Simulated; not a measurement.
Where PBE holds and where it fails for rhombohedral A7 Bi

Programs: an electronic-structure code.

| property | PBE | LDA | PBEsol | reference | PBE less reference |
|---|---|---|---|---|---|
| lattice parameter a (Å) | 4.580 | 4.492 | 4.525 | 4.533 | +1.04 % |
| c axis length (Å) | 12.195 | 11.501 | 11.649 | 11.796 | +3.38 % |
| bulk modulus B0 (GPa) | 25.5 | 41.1 | 36.9 | 32.1 | -21 % |
| cohesive energy (eV/atom) | 2.53 | 3.47 | 2.90 | 2.18 | not scored |
| elastic constant C11 (GPa) | 63.5 | 78.5 | 73.4 | 69.3 | -8.4 % |
| elastic constant C33 (GPa) | 27.7 | 47.0 | 41.6 | 40.4 | -31 % |
| elastic constant C44 (GPa) | 7.7 | 12.2 | 11.1 | 13.5 | -43 % |
| Voigt–Reuss–Hill bulk modulus (GPa) | 28.5 | 42.0 | 38.2 | – | – |
| polycrystal shear modulus (GPa) | 11.1 | 14.8 | 13.7 | – | – |

PBE is well off the measurement for the lattice constant a (+1.04 %, at least halved by PBEsol); lattice parameter c (+3.38 %, at least halved by PBEsol); bulk modulus (-21 %); elastic constant C33 (-31 %, at least halved by PBEsol); elastic constant C44 (-43 %, at least halved by LDA, PBEsol).  In between: elastic constant C11 (-8.4 %). Where no measured value is used, PBE differs from PBEsol by -25 % in the Voigt–Reuss–Hill bulk modulus; from PBEsol by -19.0 % in the Voigt–Reuss–Hill shear modulus.

Low-temperature values still hold zero-point motion unless their source removed it.

Called well off clearly beyond 0.67 % for the lattice constant a, 1.00 % for the lattice parameter c, 10.0 % for the bulk modulus, 10.0 % for the elastic constant C11, 10.0 % for the elastic constant C33, 10.0 % for the elastic constant C44 (bounds picked here from the quality of each reference).

Not scored: cohesive energy (spin–orbit coupling left out).

The references are measured values: lattice constant a low temperature, lattice parameter c low temperature, bulk modulus corrected to a static lattice, unchecked, cohesive energy low temperature, unchecked, elastic constant C11 low temperature, elastic constant C33 low temperature, elastic constant C44 low temperature.

Unless a row names a cell, each level is at its own relaxed cell.

Caveats: the cell comes from a level without a dispersion term, which matters for the spacing of layers, chains or molecules (PBE, LDA, PBEsol). The program's density-functional and Hartree–Fock values are scalar-relativistic unless marked +SOC, with PAW data made under PBE.

References as tabulated in Arnaud et al. (2016), arXiv:1602.08959; Lejaeghere et al. (2013), arXiv:1204.2733; Kittel's textbook.
